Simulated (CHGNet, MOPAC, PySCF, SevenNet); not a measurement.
# Zinc-blende InAs, equilibrium lattice constant a

Reference value: 6.047 Å (measured, static lattice: zero-point anharmonic expansion removed; as tabulated in Mejia-Rodriguez and Trickey (2018), arXiv:1807.09216).

### Question
What do PM6 semi-empirical Hartree-Fock (MOPAC), CHGNet-r²SCAN, SevenNet-l3i5, Hartree–Fock, MP2 give, and how far is each from the reference?

### Answer

```json
[
 {"level (code)": "PM6 semi-empirical Hartree-Fock (MOPAC)", "value (Å)": "5.976", "error (%)": "-1.17"},
 {"level (code)": "CHGNet-r²SCAN", "value (Å)": "6.111", "error (%)": "+1.06"},
 {"level (code)": "SevenNet-l3i5", "value (Å)": "6.192", "error (%)": "+2.40"},
 {"level (code)": "Hartree–Fock (PySCF)", "value (Å)": "6.166 ± 0.02", "error (%)": "+1.97"},
 {"level (code)": "MP2 (PySCF)", "value (Å)": "6.154 ± 0.02", "error (%)": "+1.77"}
]
```

Once the reference is moved by up to 0.10 % (a margin picked here for doubts on the reference and the settings) and values within 0.10 % count as equal, the nearest can be CHGNet-r²SCAN (+1.06 %) or PM6 semi-empirical Hartree-Fock (MOPAC) (-1.17 %). Among them SevenNet-l3i5 (+2.40 %) misses by most. No level tried lands within 0.3 %. Even the nearest is off by 1.06 %.

A ± on a computed value is a rough bar: the spread of its extrapolation, a floor set from checks against published values, or a statistical error. PM6 semi-empirical Hartree-Fock (MOPAC): the method was fitted mainly to molecules. PM6 semi-empirical Hartree-Fock (MOPAC): the run uses a supercell at the zone centre in place of a k mesh. MP2 (PySCF): the In 4d shell is left out of the correlation, which tends to make the lattice constant too long, so the miss isn't that of MP2 alone. The ± doesn't cover this.

Machine-learned potentials (CHGNet-r²SCAN, SevenNet-l3i5) are trained on DFT data: a solid inside that data is no test of them.

Differences are worked out from the printed values.
